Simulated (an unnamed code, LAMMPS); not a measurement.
# How well does each level of theory give the bulk modulus B0 of hcp Co?

Reference value: 193 GPa (measured, zero-point energy and finite temperature contributions removed, sources range from 193 to 198; as tabulated in doi:10.1021/acs.jctc.3c00612).

```csv
level (code),value (GPa),cell (Å³/atom),error (%)
Lennard-Jones uff-vdw (LAMMPS),0.4,15.37,-100
LDA (unnamed code),273,10.01,+41
PBE (unnamed code),215,10.86,+11.4
PBEsol (unnamed code),242,10.37,+25
r²SCAN (unnamed code),224,10.64,+16.1
```

Leaving aside Lennard-Jones uff-vdw, which has no metallic bonding: Of these levels PBE (+11.4 %) comes nearest. LDA (+41 %) lies farthest from it. Of these only PBE lands within 15 %. All 4 levels lie above the reference. LDA overbinds: it gives the smallest cell of the four and the stiffest crystal, in the same ferromagnetic hcp state as the others.

Spin-polarised runs: LDA (parallel moments), PBE (parallel moments), PBEsol (parallel moments), r²SCAN (parallel moments). Lennard-Jones uff-vdw: this is a force field's van der Waals term alone, without bonds or charges. Each level is taken at its own relaxed cell. Cutoffs differ between the levels. The unnamed code's density-functional and Hartree–Fock values are scalar-relativistic unless marked +SOC, with PAW data made under PBE.

Differences are worked out from the printed values.

The unnamed code is a quantum-chemistry and plane-wave program.
